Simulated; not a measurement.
MgAl$_{2}$O$_{4}$ (spinel, space group No. 227), r²SCAN in a plane-wave PAW code, all energies at zero smearing, with the estimated change up to a 700 eV cutoff added, with one set of potentials and settings (totals compare only within such a set). Cell of 14 atoms (2 Mg, 4 Al, 8 O): -10587.918 eV.

| element | reference phase | E (eV/atom) |
|---|---|---|
| Mg | P6_3/mmc, 2 atoms in the cell | -1926.4086 |
| Al | Fm-3m, 1 atoms in the cell | -540.4083 |
| O | C2/m, 4 atoms in the cell, spin-polarised | -566.0281 |

Formation energy per atom, worked out: (-10587.918 − 2×(-1926.4086) − 4×(-540.4083) − 8×(-566.0281))/14 = -3.232 eV/atom (-312 kJ per mol of atoms), at 0 K, without zero-point energy or fitted corrections.

Measured, for comparison: ΔH_f (eV/atom) -3.40 [room temperature; 298 K; as given in arXiv:1811.08952] against -3.23. The calculation is for a static lattice.

Space group Fd-3m (spinel). Symmetry was held in the r²SCAN relaxation; of distortions, only those at the zone centre were tested. The references are the lowest solids computed at this level, not always the standard phases (solids in place of the gases).

Potentials: the later of the program's two PAW sets.
